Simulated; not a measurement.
In DFT-r²SCAN+D4 with PAW potentials, Cr in the bcc (W type) structure (Im-3m) relaxes to a = 2.948 Å.

Electronic character: metallic (no gap). The magnetic state found is antiferromagnetic.

Measured, for comparison: a (Å) 2.877 [static lattice; 0 K; as given in H. Levämäki, M. P. J. Punkkinen, K. Kokko et al., Physical Review B (2014), arXiv:1402.3671] against 2.948. The calculation is for a static lattice.

The r²SCAN+D4 relaxation kept the symmetry of its start, as lowered by the spin order. Spin order of the final state: antiferromagnetic, chosen from 4 collinear starts compared on coarse meshes (ties went to the first, and starts can fall back to one state), not a proven ground state. Textbook magnetic order: a spin-density-wave antiferromagnet. Other orbital occupations within this spin state were not tried. The pairwise dispersion correction was not fitted to metals.

Potentials: the earlier of the program's two PAW sets. The files were generated under PBE; for other functionals the program regenerates the frozen cores, and for LDA and PBEsol the local potential too.
